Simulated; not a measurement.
Rock-salt SrO: LDA at its full settings (plane-wave cutoff 520 eV, 12×12×12 k mesh, Fermi–Dirac smearing 0.01 eV, scalar-relativistic PAW data made under PBE) and at cheaper ones, in a cell of 2 atoms with Γ-centred meshes.

| level and setting | lattice constant a (Å) |
|---|---|
| LDA | 5.064 |
| LDA (2×2×2 k mesh) | 5.071 |
| LDA (4×4×4 k mesh) | 5.065 |

Largest shifts from the full settings: lattice constant a +0.14 % (LDA (2×2×2 k mesh)), against a difference of -1.86 % of the full result from the reference 5.16 Å (measured, 300 K, no zero-point or thermal correction; as tabulated in Santana et al. (2016), arXiv:1608.06321).

The program's density-functional and Hartree–Fock values are scalar-relativistic unless marked +SOC, with PAW data made under PBE.

Run with cheap settings on purpose, which may leave them unconverged: LDA (2×2×2 k mesh), LDA (4×4×4 k mesh).

The program is an electronic-structure code.
